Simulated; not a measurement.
**AlBH (doublet): inputs that go wrong at a displaced geometry (v1)**

2 inputs are run for AlBH (doublet) as typed; the log has to tell whether the result can be used and what must change.

The runs use an electronic-structure code, Gaussian basis; the settings change from run to run.

18 further runs of the same task are left out: 3 that didn't finish, 15 set aside as unsound or not needed. Runs told in other sessions of the task aren't counted.

## Step 1: What is computed

The geometry is a PBE0/def2-TZVP stationary point (not a proven minimum) with its atoms shifted at random (size 0.040 Å).

3 atoms, charge 0, spin multiplicity 2.

Atoms are counted from 1 here; the program's logs count them from 0.

Bond lengths: B1–Al2 2.086 Å, Al2–H3 1.587 Å. Angles: B1–Al2–H3 128.0°.

Geometry (Å):

```
B    -0.00064   -0.12870    1.52507
Al   -0.00148    0.09077   -0.54933
H     0.04649   -1.04939   -1.65276
```

## Step 2: Input 1

The input, in.yaml:

```yaml
crystal:
  periodic: [false, false, false]
  atoms:
    - {symbol: B, position_ang: [-0.000645, -0.128695, 1.525075]}
    - {symbol: Al, position_ang: [-0.001478, 0.090767, -0.549327]}
    - {symbol: H, position_ang: [0.046486, -1.049393, -1.652760]}
basis:
  gaussian: {orbitals: def2-SVP}
magnetization: {spin_polarized: true, initial_magnetization: 1}
hamiltonian: {xc: {name: r2SCAN}}
correlation: {method: ccsd_t, electrons: outside_noble_gas}
nroots: 3
```

Started as:

```bash
> dft run in.yaml --threads 1 --pin off --events-out ev --progress --plain --max-ram 2393MiB
```

Output:

```text
Error: YAML parse error: error: line 12 column 1: unknown field `nroots`, expected one of crystal, accuracy, basis, kpoints, hamiltonian, magnetization, projection, total_charge, correlation, batch, efield, external_charges, scf, relax, neb, saddle, md, ramp, phonons, dielectric, real_time, elastic, magnetic_configurations, gw, evaluate, workflow, output, checkpoint, execution
  --> <input>:12:1
   |
10 | hamiltonian: {xc: {name: r2SCAN}}
11 | correlation: {method: ccsd_t, electrons: outside_noble_gas}
12 | nroots: 3
   | ^ unknown field `nroots`, expected one of crystal, accuracy, basis, kpoints, hamiltonian, magnetization, projection, total_charge, correlation, batch, efield, external_charges, scf, relax, neb, saddle, md, ramp, phonons, dielectric, real_time, elastic, magnetic_configurations, gw, evaluate, workflow, output, checkpoint, execution
```

Run time: 0.03 s. Hardware: 1 thread of AMD EPYC 7B13, shared host.

What is wrong: The run was refused. The input holds a key that the program doesn't read here. Fix: remove it or spell it as the reference does.

## Step 3: Input 2

The input, in.yaml:

```yaml
crystal:
  periodic: [false, false, false]
  atoms:
    - {symbol: B, position_ang: [-0.000645, -0.128695, 1.525075]}
    - {symbol: Al, position_ang: [-0.001478, 0.090767, -0.549327]}
    - {symbol: H, position_ang: [0.046486, -1.049393, -1.652760]}
basis:
  gaussian: {orbitals: 6-31G}
magnetization: {spin_polarized: false, initial_magnetization: 1}
correlation: {method: fic_mrcisd_q, electrons: valence, active_space: {window: {electrons: 2, orbitals: 1}}}
accuracy: high
```

The command is unchanged.

Output:

```text
Functional definition: HF
  name "HF"
  cite "Fock, Z. Phys. 61, 126 (1930) doi:10.1007/BF01340294"
  parent pbe
  exchange = exact_x
  correlation = 0
531 factors; integrals over basis functions are off by at most 3.8e-9 eV
mean field evaluation 1: about -7262.8614 eV, gradient 8.7e0 eV
mean field evaluation 2: about -7262.8645 eV, gradient 8.7e0 eV
mean field evaluation 4: about -7263.6699 eV, gradient 1.4e0 eV
mean field evaluation 8: about -7263.7070 eV, gradient 6.1e-2 eV
mean field evaluation 16: about -7263.7318 eV, gradient 2.5e-1 eV
mean field evaluation 32: about -7261.5269 eV, gradient 1.4e1 eV
mean field evaluation 64: about -7262.6327 eV, gradient 2.3e-3 eV
mean field evaluation 96: about -7263.9547 eV, gradient 3.6e-1 eV
mean field evaluation 128: about -7263.7068 eV, gradient 7.1e-2 eV
mean field evaluation 160: about -7263.7071 eV, gradient 5.5e-5 eV
mean field -7263.99338293 eV, -266.9468331111 hartree, gradient 1.8e-8 eV, S^2 0.750000; 14 other end points of the search recorded, 0 dependent functions left out
reference -7263.99338293 eV, -266.9468331111 hartree; 10, 9 occupied and 14, 15 virtual orbitals, 531 factors
Error: 2 electrons in 1 orbitals form no window around the highest filled level of the reference
```

It took 0.7 s on 1 thread of AMD EPYC 7B13, shared host.

What is wrong: The run stopped with an error. The active window can't be built from these electrons and orbitals. Fix: choose counts that fit the spin, the electrons and the basis.

## Step 4: How the runs ended

```
input                level                ended                                                               cause    time
    1     CCSD(T)/def2-SVP              refused            the input holds a key that the program doesn't read here  0.03 s
    2  MRCISD+Q(2,1)/6-31G  stopped by an error  the active window can't be built from these electrons and orbitals   0.7 s
```

1 refused, 1 stopped by an error.
